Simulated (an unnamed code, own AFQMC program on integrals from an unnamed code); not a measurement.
# BN (singlet): AFQMC on the coupled-cluster ladder, aug-cc-pVTZ

Aim: compute BN (singlet) with auxiliary-field quantum Monte Carlo on the same integrals as coupled cluster, and set the energies side by side.

Program: unnamed code, Gaussian basis, and an in-house AFQMC program on its integrals; all values are calculated. Level of theory: aug-cc-pVTZ, frozen cores. These are calculated values, not measurements.

Plan: PBE (unrestricted); CCSD(T) on RHF; r2SCAN (unrestricted); PBE0 (unrestricted); CCSDT(Q) on RHF; B3LYP (unrestricted); CCSD(T) on RHF; wB97M-V (unrestricted); CCSD(T) on RHF; B2PLYP (unrestricted); Phaseless AFQMC, CISD trial on RHF; Phaseless AFQMC, single-determinant trial on RHF; UHF; CCSD(T) on UHF; CCSDT(Q) on UHF; Phaseless AFQMC, CISD trial on UHF; Phaseless AFQMC, single-determinant trial on UHF.

4 further runs of the same task are left out: 4 that didn't finish.

### Step 1. The geometry

The geometry is a PBE0/def2-TZVP stationary point (not a proven minimum).

2 atoms, charge 0, spin multiplicity 1.

Atoms are counted from 1 here; the program's logs count them from 0.

Bond lengths: B1–N2 1.262 Å.

### Step 2. PBE (unrestricted)

Contents of in.yaml:

```yaml
crystal:
  periodic: [false, false, false]
  atoms:
    - {symbol: B, position_ang: [0.000000, 0.000000, 0.000000]}
    - {symbol: N, position_ang: [0.000000, 0.000000, 1.261538]}
basis:
  gaussian: {orbitals: aug-cc-pVTZ}
magnetization: {spin_polarized: true, initial_magnetization: 0}
hamiltonian: {xc: {name: PBE}}
output: {orbitals: {seedname: orbitals}}
```

The run is started by

```console
$ dft run in.yaml --threads 1 --pin off --events-out ev --progress --plain --max-ram 5632MiB --backend cpu
```

The program printed:

```text
Functional definition: PBE
  name "PBE"
  cite "Perdew, Burke & Ernzerhof, Phys. Rev. Lett. 77, 3865 (1996) doi:10.1103/PhysRevLett.77.3865"
  parent pbe
  parameter kappa = 0.804
  parameter beta = 0.06672455060314922
  exchange = pbe_x(kappa = kappa, mu = beta*pi^2/3)
  correlation = pbe_c(beta = beta)
440 factors; their error is unknown
mean field evaluation 1: about -2139.5804 eV, gradient 6.4e1 eV
mean field evaluation 2: about -2009.5725 eV, gradient 1.3e2 eV
mean field evaluation 4: about -2145.9223 eV, gradient 5.0e1 eV
mean field evaluation 8: about -2158.3738 eV, gradient 1.1e0 eV
mean field evaluation 16: about -2158.3660 eV, gradient 7.9e-4 eV
mean field evaluation 32: about -2158.4910 eV, gradient 3.0e0 eV
mean field evaluation 64: about -2157.2051 eV, gradient 1.6e1 eV
mean field evaluation 96: about -2152.0339 eV, gradient 2.4e1 eV
mean field evaluation 128: about -2154.2734 eV, gradient 2.0e-3 eV
mean field evaluation 160: about -2158.5007 eV, gradient 3.4e-1 eV
mean field evaluation 192: about -2154.7433 eV, gradient 3.3e0 eV
mean field evaluation 224: about -2158.4809 eV, gradient 7.1e-1 eV
mean field -2158.59895004 eV, -79.3270482632 hartree, gradient 1.3e-5 eV, S^2 0.713103; 23 other end points of the search recorded, 0 dependent functions left out
reference -2158.59898691 eV, -79.3270496182 hartree; 6, 6 occupied and 86, 86 virtual orbitals, 440 factors
Total energy: -2158.59898691 eV, -79.3270496182 hartree
```

It took 9 s on 1 thread of AMD EPYC 7R13 (Zen 3), shared host; peak memory 0.73 GiB.

From the report: ⟨S²⟩ of the determinant 0.713 (pure singlet: 0.00). The determinant is far from a pure spin state, so its energy mixes those of several spin states (harmless only where they are near-degenerate, as at dissociation).

### Step 3. CCSD(T) on RHF

Contents of in.yaml:

```yaml
crystal:
  periodic: [false, false, false]
  atoms:
    - {symbol: B, position_ang: [0.000000, 0.000000, 0.000000]}
    - {symbol: N, position_ang: [0.000000, 0.000000, 1.261538]}
basis:
  gaussian: {orbitals: aug-cc-pVTZ}
magnetization: {spin_polarized: false}
correlation: {method: ccsd_t, electrons: outside_noble_gas, hamiltonian_folder: ham}
```

The run is started by

```console
$ dft run in.yaml --threads 1 --pin off --events-out ev --progress --plain --max-ram 16896MiB --backend cuda --devices 0, --max-vram 18GiB
```

The program printed (excerpt; [...] marks lines left out):

```text
Functional definition: HF
  name "HF"
  cite "Fock, Z. Phys. 61, 126 (1930) doi:10.1007/BF01340294"
  parent pbe
[...]
552 factors; integrals over basis functions are off by at most 1.2e-3 eV
[...]
mean field -2147.23567395 eV, -78.9094555690 hartree, gradient 1.8e-6 eV, S^2 0.000000; 12 other end points of the search recorded, 0 dependent functions left out; unrestricted orbitals would lower it
determinant -2147.23567395 eV, -78.9094555690 hartree, with singles and doubles -2156.24110067 eV, -79.2403988969 hartree
determinant -2147.21106739 eV, -78.9085512946 hartree, with singles and doubles -2156.29733608 eV, -79.2424655100 hartree
determinant -2146.29999416 eV, -78.8750699709 hartree, with singles and doubles -2153.19665062 eV, -79.1285174211 hartree
determinant -2147.23567395 eV, -78.9094555690 hartree, with singles and doubles -2156.21648782 eV, -79.2394943913 hartree
determinant -2147.21106739 eV, -78.9085512946 hartree, with singles and doubles -2156.15777230 eV, -79.2373366359 hartree
[...]
unrestricted determinant -2150.01602577 eV, -79.0116316139 hartree, S^2 1.1340
2 core orbitals not correlated: weight in the atoms' cores, before any rotation towards them, 1.000 or more for the frozen orbitals, at most 0.000 for the correlated occupied ones
reference -2147.21106739 eV, -78.9085512946 hartree; 4, 4 occupied and 86, 86 virtual orbitals, 552 factors
second order -9.23179077 eV of doubles, -0.00000000 eV of singles
cycle   1  -8.94670962 eV  change   -4.7e-6 eV  update   3.2e-6
perturbative correction -0.93716447 eV, -0.0344401590 hartree
Total energy: -2157.09494148 eV, -79.2717769679 hartree
```

Run time: 16 s. Hardware: 1 × NVIDIA H100 80GB HBM3 with 1 thread of AMD EPYC 7R13 (Zen 3), shared host; peak host memory 0.8 GiB.

From the report: correlation -9.8839 eV; T1 0.081; largest double amplitude 0.21.

This run also writes the integrals to the folder ham.

### Step 4. r2SCAN (unrestricted)

Contents of in.yaml:

```yaml
crystal:
  periodic: [false, false, false]
  atoms:
    - {symbol: B, position_ang: [0.000000, 0.000000, 0.000000]}
    - {symbol: N, position_ang: [0.000000, 0.000000, 1.261538]}
basis:
  gaussian: {orbitals: aug-cc-pVTZ}
magnetization: {spin_polarized: true, initial_magnetization: 0}
hamiltonian: {xc: {name: r2SCAN}}
```

The run is started by

```console
$ dft run in.yaml --threads 1 --pin off --events-out ev --progress --plain --max-ram 5632MiB --backend cpu
```

The program printed (excerpt; [...] marks lines left out):

```text
Functional definition: r2SCAN
  name "r2SCAN"
  cite "Furness, Kaplan, Ning, Perdew & Sun, J. Phys. Chem. Lett. 11, 8208 (2020) doi:10.1021/acs.jpclett.0c02405"
  cite "Furness, Kaplan, Ning, Perdew & Sun, J. Phys. Chem. Lett. 11, 9248 (2020) doi:10.1021/acs.jpclett.0c03077"
  parent r2scan
[...]
440 factors; their error is unknown
[...]
mean field -2160.20982995 eV, -79.3862470078 hartree, gradient 9.4e-6 eV, S^2 1.015746; 19 other end points of the search recorded, 0 dependent functions left out
reference -2160.20984483 eV, -79.3862475548 hartree; 6, 6 occupied and 86, 86 virtual orbitals, 440 factors
Total energy: -2160.20984483 eV, -79.3862475548 hartree
```

It took 21 s on 1 thread of AMD EPYC 7R13 (Zen 3), shared host; peak memory 0.73 GiB.

From the report: ⟨S²⟩ of the determinant 1.016 (pure singlet: 0.00). The determinant is far from a pure spin state, so its energy mixes those of several spin states (harmless only where they are near-degenerate, as at dissociation).

### Step 5. PBE0 (unrestricted)

Edit in.yaml of step 4 so:

```diff
@@ -8,2 +8,3 @@
 magnetization: {spin_polarized: true, initial_magnetization: 0}
-hamiltonian: {xc: {name: r2SCAN}}
+hamiltonian: {xc: {name: PBE0}}
+output: {orbitals: {seedname: orbitals}}
```

Launched as before.

The program printed (excerpt; [...] marks lines left out):

```text
Functional definition: PBE0
  name "PBE0"
  cite "Adamo & Barone, J. Chem. Phys. 110, 6158 (1999) doi:10.1063/1.478522"
  cite "Perdew, Burke & Ernzerhof, Phys. Rev. Lett. 77, 3865 (1996) doi:10.1103/PhysRevLett.77.3865"
  parent pbe
[...]
440 factors; their error is unknown
[...]
mean field -2158.60989356 eV, -79.3274504299 hartree, gradient 6.0e-6 eV, S^2 1.018010; 10 other end points of the search recorded, 0 dependent functions left out
reference -2158.60992051 eV, -79.3274514205 hartree; 6, 6 occupied and 86, 86 virtual orbitals, 440 factors
Total energy: -2158.60992051 eV, -79.3274514205 hartree
```

Run time: 5.5 s. Hardware: 1 thread of AMD EPYC 7R13 (Zen 3), shared host; peak memory 0.73 GiB.

From the report: ⟨S²⟩ of the determinant 1.018 (pure singlet: 0.00). The determinant is far from a pure spin state, so its energy mixes those of several spin states (harmless only where they are near-degenerate, as at dissociation).

### Step 6. CCSDT(Q) on RHF

Contents of in.yaml:

```yaml
crystal:
  periodic: [false, false, false]
  atoms:
    - {symbol: B, position_ang: [0.000000, 0.000000, 0.000000]}
    - {symbol: N, position_ang: [0.000000, 0.000000, 1.261538]}
basis:
  gaussian: {orbitals: aug-cc-pVTZ}
magnetization: {spin_polarized: false}
correlation: {method: ccsdt_q, electrons: outside_noble_gas}
```

The run is started by

```console
$ dft run in.yaml --threads 1 --pin off --events-out ev --progress --plain --max-ram 16896MiB --backend cuda --devices 0, --max-vram 18GiB
```

The program printed (excerpt; [...] marks lines left out):

```text
Functional definition: HF
  name "HF"
  cite "Fock, Z. Phys. 61, 126 (1930) doi:10.1007/BF01340294"
  parent pbe
[...]
1042 factors; integrals over basis functions are off by at most 2.1e-7 eV
[...]
mean field -2147.23568025 eV, -78.9094558006 hartree, gradient 2.8e-6 eV, S^2 0.000000; 12 other end points of the search recorded, 0 dependent functions left out; unrestricted orbitals would lower it
[...]
determinant -2147.23568025 eV, -78.9094558006 hartree, with singles and doubles -2156.24111724 eV, -79.2403995058 hartree
determinant -2147.21107360 eV, -78.9085515228 hartree, with singles and doubles -2156.29735016 eV, -79.2424660277 hartree
determinant -2146.30000054 eV, -78.8750702056 hartree, with singles and doubles -2153.19667196 eV, -79.1285182055 hartree
determinant -2147.23568025 eV, -78.9094558006 hartree, with singles and doubles -2156.21649472 eV, -79.2394946448 hartree
determinant -2147.21107360 eV, -78.9085515228 hartree, with singles and doubles -2156.15777562 eV, -79.2373367577 hartree
[...]
unrestricted determinant -2150.01603310 eV, -79.0116318833 hartree, S^2 1.1340
2 core orbitals not correlated: weight in the atoms' cores, before any rotation towards them, 1.000 or more for the frozen orbitals, at most 0.000 for the correlated occupied ones
reference -2147.21107360 eV, -78.9085515228 hartree; 4, 4 occupied and 86, 86 virtual orbitals, 1042 factors
second order -9.23180648 eV of doubles, -0.00000000 eV of singles
cycle   1  -7.87348276 eV  change     1.4e0 eV  update   2.5e-1
[...]
cycle  22  -9.78551766 eV  change    8.1e-7 eV  update   4.3e-7
perturbative correction -0.13686353 eV, -0.0050296419 hartree
Total energy: -2157.13345478 eV, -79.2731923057 hartree
```

Run time: 23 s. Hardware: 1 × NVIDIA H100 80GB HBM3 with 1 thread of AMD EPYC 7R13 (Zen 3), shared host; peak host memory 0.84 GiB.

From the report: correlation -9.9224 eV; T1 0.090; largest double amplitude 0.31.

### Step 7. B3LYP (unrestricted)

Edit in.yaml of step 6 so:

```diff
@@ -7,3 +7,3 @@
   gaussian: {orbitals: aug-cc-pVTZ}
-magnetization: {spin_polarized: false}
-correlation: {method: ccsdt_q, electrons: outside_noble_gas}
+magnetization: {spin_polarized: true, initial_magnetization: 0}
+hamiltonian: {xc: {name: B3LYP}}
```

The run is started by

```console
$ dft run in.yaml --threads 1 --pin off --events-out ev --progress --plain --max-ram 5632MiB --backend cpu
```

The program printed (excerpt; [...] marks lines left out):

```text
Functional definition: B3LYP
  name "B3LYP"
  cite "Stephens, Devlin, Chabalowski & Frisch, J. Phys. Chem. 98, 11623 (1994) doi:10.1021/j100096a001"
  cite "Becke, Phys. Rev. A 38, 3098 (1988) doi:10.1103/PhysRevA.38.3098"
  cite "Lee, Yang & Parr, Phys. Rev. B 37, 785 (1988) doi:10.1103/PhysRevB.37.785"
  cite "Vosko, Wilk & Nusair, Can. J. Phys. 58, 1200 (1980) doi:10.1139/p80-159"
[...]
440 factors; their error is unknown
[...]
mean field -2161.51877018 eV, -79.4343496740 hartree, gradient 3.0e-6 eV, S^2 1.012499; 9 other end points of the search recorded, 0 dependent functions left out
reference -2161.51895682 eV, -79.4343565331 hartree; 6, 6 occupied and 86, 86 virtual orbitals, 440 factors
Total energy: -2161.51895682 eV, -79.4343565331 hartree
```

Run time: 6 s. Hardware: 1 thread of AMD EPYC 7R13 (Zen 3), shared host; peak memory 0.73 GiB.

From the report: ⟨S²⟩ of the determinant 1.012 (pure singlet: 0.00). The determinant is far from a pure spin state, so its energy mixes those of several spin states (harmless only where they are near-degenerate, as at dissociation).

### Step 8. CCSD(T) on RHF

Contents of in.yaml:

```yaml
crystal:
  periodic: [false, false, false]
  atoms:
    - {symbol: B, position_ang: [0.000000, 0.000000, 0.000000]}
    - {symbol: N, position_ang: [0.000000, 0.000000, 1.261538]}
basis:
  gaussian: {orbitals: "def2-TZVPPD.json"}
magnetization: {spin_polarized: false}
correlation: {method: ccsd_t, electrons: outside_noble_gas}
```

The run is started by

```console
$ dft run in.yaml --threads 1 --pin off --events-out ev --progress --plain --max-ram 16896MiB --backend cuda --devices 0, --max-vram 18GiB
```

The program printed (excerpt; [...] marks lines left out):

```text
Functional definition: HF
  name "HF"
  cite "Fock, Z. Phys. 61, 126 (1930) doi:10.1007/BF01340294"
  parent pbe
[...]
466 factors; integrals over basis functions are off by at most 1.3e-3 eV
[...]
mean field -2147.29092188 eV, -78.9114858931 hartree, gradient 2.0e-6 eV, S^2 0.000000; 12 other end points of the search recorded, 0 dependent functions left out; unrestricted orbitals would lower it
[...]
determinant -2147.29092188 eV, -78.9114858931 hartree, with singles and doubles -2156.19597531 eV, -79.2387405706 hartree
determinant -2147.26570974 eV, -78.9105593639 hartree, with singles and doubles -2156.25065023 eV, -79.2407498366 hartree
determinant -2146.35730634 eV, -78.8771761549 hartree, with singles and doubles -2153.17223564 eV, -79.1276201874 hartree
determinant -2147.29092188 eV, -78.9114858931 hartree, with singles and doubles -2156.18990264 eV, -79.2385174040 hartree
determinant -2147.26570974 eV, -78.9105593639 hartree, with singles and doubles -2156.12991553 eV, -79.2363129184 hartree
[...]
unrestricted determinant -2150.07462537 eV, -79.0137851094 hartree, S^2 1.1354
2 core orbitals not correlated: weight in the atoms' cores, before any rotation towards them, 1.000 or more for the frozen orbitals, at most 0.000 for the correlated occupied ones
reference -2147.26570974 eV, -78.9105593639 hartree; 4, 4 occupied and 68, 68 virtual orbitals, 466 factors
second order -9.11728778 eV of doubles, -0.00000000 eV of singles
cycle   1  -8.86421111 eV  change   -5.3e-6 eV  update   3.7e-6
perturbative correction -0.93145143 eV, -0.0342302087 hartree
Total energy: -2157.06137228 eV, -79.2705433226 hartree
```

Wall time 13 s (1 × NVIDIA H100 80GB HBM3 with 1 thread of AMD EPYC 7R13 (Zen 3), shared host); peak host memory 0.8 GiB.

From the report: correlation -9.7957 eV; T1 0.082; largest double amplitude 0.22.

### Step 9. wB97M-V (unrestricted)

Contents of in.yaml:

```yaml
crystal:
  periodic: [false, false, false]
  atoms:
    - {symbol: B, position_ang: [0.000000, 0.000000, 0.000000]}
    - {symbol: N, position_ang: [0.000000, 0.000000, 1.261538]}
basis:
  gaussian: {orbitals: aug-cc-pVTZ}
magnetization: {spin_polarized: true, initial_magnetization: 0}
hamiltonian: {xc: {name: wB97M-V}}
output: {orbitals: {seedname: orbitals}}
```

The run is started by

```console
$ dft run in.yaml --threads 1 --pin off --events-out ev --progress --plain --max-ram 5632MiB --backend cpu
```

The program printed (excerpt; [...] marks lines left out):

```text
Functional definition: wB97M-V
  name "wB97M-V"
  cite "Mardirossian & Head-Gordon, J. Chem. Phys. 144, 214110 (2016) doi:10.1063/1.4952647"
  cite "Becke, J. Chem. Phys. 107, 8554 (1997) doi:10.1063/1.475007"
  cite "Vydrov & Van Voorhis, J. Chem. Phys. 133, 244103 (2010) doi:10.1063/1.3521275"
  # Of w^i u^j: cxij and so on, Table III.
[...]
  gx(w, u) = 1 - cx + cx01*u + cx10*w
  gss(w, u) = css00 + css04*u^4 + css10*w + css20*w^2 + css43*w^4*u^3
  gos(w, u) = cos00 + cos10*w + (cos20 + cos21*u)*w^2 + (cos60 + cos61*u)*w^6
[...]
      + integral(e_c_pw_mod_opposite_spin*gos(b97_w_opposite, b97_u_opposite)) + vv10(b, c)
440 factors; their error is unknown
156 factors; integrals over basis functions are off by at most 1.8e-5 eV
[...]
mean field -2160.61579241 eV, -79.4011658531 hartree, gradient 2.4e-6 eV, S^2 1.013808; 8 other end points of the search recorded, 0 dependent functions left out
reference -2160.61583326 eV, -79.4011673542 hartree; 6, 6 occupied and 86, 86 virtual orbitals, 440 factors
Total energy: -2160.61583326 eV, -79.4011673542 hartree
```

It took 18 s on 1 thread of AMD EPYC 7R13 (Zen 3), shared host; peak memory 0.73 GiB.

From the report: ⟨S²⟩ of the determinant 1.014 (pure singlet: 0.00). The determinant is far from a pure spin state, so its energy mixes those of several spin states (harmless only where they are near-degenerate, as at dissociation).

### Step 10. CCSD(T) on RHF

Contents of in.yaml:

```yaml
crystal:
  periodic: [false, false, false]
  atoms:
    - {symbol: B, position_ang: [0.000000, 0.000000, 0.000000]}
    - {symbol: N, position_ang: [0.000000, 0.000000, 1.261538]}
basis:
  gaussian: {orbitals: "def2-QZVPPD.json"}
magnetization: {spin_polarized: false}
correlation: {method: ccsd_t, electrons: outside_noble_gas}
```

The run is started by

```console
$ dft run in.yaml --threads 1 --pin off --events-out ev --progress --plain --max-ram 16896MiB --backend cuda --devices 0, --max-vram 18GiB
```

The program printed (excerpt; [...] marks lines left out):

```text
Functional definition: HF
  name "HF"
  cite "Fock, Z. Phys. 61, 126 (1930) doi:10.1007/BF01340294"
  parent pbe
[...]
753 factors; integrals over basis functions are off by at most 1.1e-3 eV
[...]
mean field -2147.38075463 eV, -78.9147871857 hartree, gradient 1.8e-6 eV, S^2 0.000000; 12 other end points of the search recorded, 0 dependent functions left out; unrestricted orbitals would lower it
determinant -2147.38075463 eV, -78.9147871857 hartree, with singles and doubles -2156.74444085 eV, -79.2588963074 hartree
determinant -2147.35464916 eV, -78.9138278274 hartree, with singles and doubles -2156.80188308 eV, -79.2610072702 hartree
determinant -2146.45558115 eV, -78.8807876874 hartree, with singles and doubles -2153.70653070 eV, -79.1472551687 hartree
determinant -2147.38075463 eV, -78.9147871857 hartree, with singles and doubles -2156.63276773 eV, -79.2547923958 hartree
determinant -2147.35464916 eV, -78.9138278274 hartree, with singles and doubles -2156.57307861 eV, -79.2525988611 hartree
[...]
unrestricted determinant -2150.16858451 eV, -79.0172380440 hartree, S^2 1.1354
2 core orbitals not correlated: weight in the atoms' cores, before any rotation towards them, 1.000 or more for the frozen orbitals, at most 0.000 for the correlated occupied ones
reference -2147.35464916 eV, -78.9138278274 hartree; 4, 4 occupied and 120, 120 virtual orbitals, 753 factors
second order -9.59365895 eV of doubles, -0.00000000 eV of singles
cycle   1  -9.21843751 eV  change   -8.1e-6 eV  update   4.1e-6
cycle   2  -9.21843554 eV  change    2.0e-6 eV  update   3.2e-6
perturbative correction -0.96242834 eV, -0.0353685891 hartree
Total energy: -2157.53551304 eV, -79.2879676741 hartree
```

Run time: 16 s. Hardware: 1 × NVIDIA H100 80GB HBM3 with 1 thread of AMD EPYC 7R13 (Zen 3), shared host; peak host memory 0.87 GiB.

From the report: correlation -10.1809 eV; T1 0.079; largest double amplitude 0.21.

### Step 11. B2PLYP (unrestricted)

Contents of in.yaml:

```yaml
crystal:
  periodic: [false, false, false]
  atoms:
    - {symbol: B, position_ang: [0.000000, 0.000000, 0.000000]}
    - {symbol: N, position_ang: [0.000000, 0.000000, 1.261538]}
basis:
  gaussian: {orbitals: aug-cc-pVTZ}
magnetization: {spin_polarized: true, initial_magnetization: 0}
hamiltonian: {xc: {name: B2PLYP}}
correlation: {electrons: outside_noble_gas}
```

The run is started by

```console
$ dft run in.yaml --threads 1 --pin off --events-out ev --progress --plain --max-ram 5632MiB --backend cpu
```

The program printed (excerpt; [...] marks lines left out):

```text
Functional definition: B2PLYP
  name "B2PLYP"
  cite "Grimme, J. Chem. Phys. 124, 034108 (2006) doi:10.1063/1.2148954"
  cite "Becke, Phys. Rev. A 38, 3098 (1988) doi:10.1103/PhysRevA.38.3098"
  cite "Lee, Yang & Parr, Phys. Rev. B 37, 785 (1988) doi:10.1103/PhysRevB.37.785"
[...]
552 factors; integrals over basis functions are off by at most 1.2e-3 eV
[...]
mean field -2157.62907691 eV, -79.2914060831 hartree, gradient 1.5e-6 eV, S^2 1.027696; 12 other end points of the search recorded, 0 dependent functions left out
2 core orbitals not correlated: weight in the atoms' cores, before any rotation towards them, 1.000 or more for the frozen orbitals, at most 0.000 for the correlated occupied ones
reference -2157.62919356 eV, -79.2914103698 hartree; 4, 4 occupied and 86, 86 virtual orbitals, 552 factors
second order -7.45425247 eV of doubles, -0.00000000 eV of singles
Total energy: -2159.64184173 eV, -79.3653738257 hartree
```

Wall time 8 s (1 thread of AMD EPYC 7R13 (Zen 3), shared host); peak memory 0.73 GiB.

From the report: ⟨S²⟩ of the determinant 1.028 (pure singlet: 0.00). The determinant is far from a pure spin state, so its energy mixes those of several spin states (harmless only where they are near-degenerate, as at dissociation).

[end of part 1 of 2]
